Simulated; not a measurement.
MnSi in space group P2_13 (No. 198; Mn on 4a, Si on 4a), the unnamed program at the r²SCAN level (PAW), all energies at zero smearing, with the estimated change up to a 700 eV cutoff added, with one set of potentials and settings (totals compare only within such a set). Cell of 8 atoms (4 Mn, 4 Si): -18174.814 eV.

```json
[
 {"element": "Mn", "reference phase": "Cmcm, 4 atoms in the cell, spin-polarised", "E (eV/atom)": "-3903.9821"},
 {"element": "Si", "reference phase": "Fd-3m, 2 atoms in the cell", "E (eV/atom)": "-639.0665"}
]
```

Formation energy per atom, worked out: (-18174.814 − 4×(-3903.9821) − 4×(-639.0665))/8 = -0.327 eV/atom (-32 kJ per mol of atoms), at 0 K, without zero-point energy or fitted corrections.

Measured, for comparison: ΔH_f (eV/atom) -0.41 [room temperature; 298 K; as given in Amanda Wang, Ryan Kingsbury, Matthew McDermott et al., Scientific Reports (2021), doi:10.1038/s41598-021-94550-5] against -0.33. The calculation is for a static lattice.

The r²SCAN relaxation kept the symmetry of its start. Spin order of the final state: ferromagnetic, chosen from 4 collinear starts compared on coarse meshes (ties went to the first, and starts can fall back to one state), not a proven ground state. Textbook magnetic order: helical. Other orbital occupations within this spin state were not tried. The references are the lowest solids computed at this level, not always the standard phases.

Potentials: the earlier of the program's two PAW sets. The files were generated under PBE; for other functionals the program regenerates the frozen cores, and for LDA and PBEsol the local potential too.
